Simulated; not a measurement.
TiFe: computed property card

TiFe:
```yaml
crystal:
  lattice:
    - [2.88544, 0.00000, 0.00000]
    - [0.00000, 2.88544, 0.00000]
    - [0.00000, 0.00000, 2.88544]
  atoms:
    - { symbol: Ti, position: [0.00000, 0.00000, 0.00000] }
    - { symbol: Fe, position: [0.50000, 0.50000, 0.50000] }
```

Space group Pm-3m (No. 221), CsCl type; conventional cell a = b = c = 2.8854 Å, α = β = γ = 90.00°.

Method: the unnamed program at the LDA level (PAW). The cell and atoms are relaxed at this level. Other levels are named where they apply.

### Cell and energy

```
Property                                                      Result
-----------------------------------------------------  -------------
Volume per atom                                             12.01 Å³
Density                                                   7.17 g/cm³
Formation energy from the elements (no fitted shifts)  -0.54 eV/atom
```

### Electronic structure

```
Property                                                                    Result
------------------------------------  --------------------------------------------
Electronic character                                             metallic (no gap)
Density of states at the Fermi level  0.21 states/eV per atom (mean over ±0.08 eV)
```

### Mechanics

```
Item                                                                          Result
--------------------------------------------  --------------------------------------
Bulk modulus (Birch–Murnaghan fit)                                           225 GPa
Pressure derivative B′                                                           4.1
Elastic constants (relaxed ions, GPa)               C11 = 430, C12 = 124, C44 = 73.9
Mechanical stability                          stable (all eigenvalues of C positive)
Hill bulk and shear moduli                                          226 and 99.4 GPa
Young's modulus                                                              260 GPa
Poisson's ratio                                                                 0.31
Debye temperature from the elastic constants                                   541 K
```

### Phonons

```
Item                                           Result
-----------------------------  ----------------------
Highest zone-centre frequency               251 cm^-1
Zone-centre stability          no imaginary mode at Γ
```

Measured values beside these (the calculation is for a static lattice, so differences also hold thermal and zero-point effects unless the basis says static lattice):

| quantity | measured | LDA | basis and source |
|---|---|---|---|
| ΔH_f (eV/atom) | -0.23 | -0.54 | room temperature; 298 K; as given in Amanda Wang, Ryan Kingsbury, Matthew McDermott et al., Scientific Reports (2021), doi:10.1038/s41598-021-94550-5 |

The workflow started from a Materials Project entry (that database holds measured and hypothetical structures alike); the Crystallography Open Database files this formula in space group No. 221, but the cells were not matched. Its standing as an ambient phase is unchecked. The LDA relaxation kept the symmetry of its start. The run is not spin-polarised. As this level gives no gap, shear constants depend on the k-mesh and smearing (Fermi–Dirac, 0.1 eV here). As this level gives no gap, phonon frequencies hold no LO–TO term and depend on the k-mesh and smearing (Fermi–Dirac, 0.1 eV here). The references are the lowest solids computed at this level, not always the standard phases.

Potentials: the later of the program's two PAW sets.
